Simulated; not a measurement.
Task: Si2Mo (MoSi2 or CaC2 type, I4/mmm) is relaxed with plane-wave PAW LDA. What lattice parameters of the conventional cell result?

Result: a = 3.174 Å, c = 7.777 Å.

Task: Give the free coordinates with the occupied sites.

Result: In one choice of origin and axes:

| atom | site | symmetry | x | y | z |
|---|---|---|---|---|---|
| Mo | 2a | 4/mmm | 0.0000 | 0.0000 | 0.0000 |
| Si | 4e | 4mm | 0.0000 | 0.0000 | 0.3352 |

Task: Is it a metal or does it have a gap at this level?

Result: No gap at this level.

Measured, for comparison: a (Å) 3.205 [temperature not stated; as given in Orest Pavlosiuk, Przemysław Wojciech Swatek, Jian-Ping Wang et al., Physical review. B. (2022), arXiv:2202.05362] against 3.174; c (Å) 7.845 [temperature not stated; as given in Orest Pavlosiuk, Przemysław Wojciech Swatek, Jian-Ping Wang et al., Physical review. B. (2022), arXiv:2202.05362] against 7.777. The calculation is for a static lattice.

The cell was relaxed with LDA under the symmetry of its start; of distortions, only those at the zone centre were tested. No spin polarisation was allowed. Spin–orbit coupling is left out wherever it is not named.

Potentials: the later of the program's two PAW sets.
